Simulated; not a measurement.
PtS2: computed property card

PtS2:
```
PtS2
1.0
    3.55081     0.00000     0.00000
   -1.77540     3.07509     0.00000
    0.00000     0.00000     5.20259
Pt S
1 2
Direct
  0.00000   0.00000   0.00000
  0.33333   0.66667   0.23558
  0.66667   0.33333   0.76442
```

Space group P-3m1 (No. 164), CdI2 type; conventional cell a = b = 3.551 Å, c = 5.203 Å, α = β = 90.00°, γ = 120.00°.

Method: DFT-r²SCAN+D4 with PAW potentials. Structure relaxed to zero pressure with the same functional. Other levels are named where they apply.

Cell and energy:

- Volume per atom: 18.94 Å³
- Density: 7.58 g/cm³
- Formation energy from the elements (no fitted shifts): -0.46 eV/atom

Electronic structure:

- Band gap = 0.87 eV (indirect)
- Valence-band maximum = off the standard path, at k = (-0.167, 0.167, -0.180) in fractions of the reciprocal vectors
- Conduction-band minimum = off the standard path, at k = (0.000, 0.279, 0.305) in fractions of the reciprocal vectors
- Smallest direct gap on the standard path = 1.13 eV
- Electron effective mass = 0.21, 0.34, 0.53 mₑ (principal values)
- Electron effective mass with spin–orbit coupling = 0.23, 0.37, 0.56 mₑ (principal values)
- Hole effective mass = 0.35, 0.57, 1.7 mₑ (principal values)
- Hole effective mass with spin–orbit coupling = 0.36, 0.60, 1.7 mₑ (principal values)
- HSE06 gap on the r²SCAN+D4 cell = 1.35 eV
- Gap with spin–orbit coupling = 0.92 eV

Mechanics:

- Bulk modulus (Birch–Murnaghan fit): 22.3 GPa
- Pressure derivative B′: 9.8

Charges:

- Bader charges = Pt +0.53, S -0.27 e

Measured values beside these (the calculation is for a static lattice, so differences also hold thermal and zero-point effects unless the basis says static lattice):

| quantity | measured | r²SCAN+D4 | basis and source |
|---|---|---|---|
| gap (eV) | 0.70 | 0.87 (0.92 with spin–orbit coupling); HSE06 1.35 | bulk, cited; temperature not stated; as given in Two-dimensional noble-metal chalcogenides and phosphochalcogenides, Angew. Chem. Int. Ed. (2020), anie201914886, PMC7463173 |
| a (Å) | 3.542 | 3.551 | temperature not stated; as given in Torbjörn Björkman, The Journal of Chemical Physics (2014), arXiv:1406.2436 |
| c (Å) | 5.036 | 5.203 | temperature not stated; as given in Torbjörn Björkman, The Journal of Chemical Physics (2014), arXiv:1406.2436 |
| ΔH_f (eV/atom) | -0.38 | -0.46 | room temperature; 298 K; as given in Yubo Zhang, Daniil A. Kitchaev, Julia Yang et al., npj Computational Materials (2018), doi:10.1038/s41524-018-0065-z |

The r²SCAN+D4 relaxation kept the symmetry of its start. The run is not spin-polarised. The references are the lowest solids computed at this level, not always the standard phases. Spin–orbit coupling is left out wherever it is not named.

Potentials: the later of the program's two PAW sets.
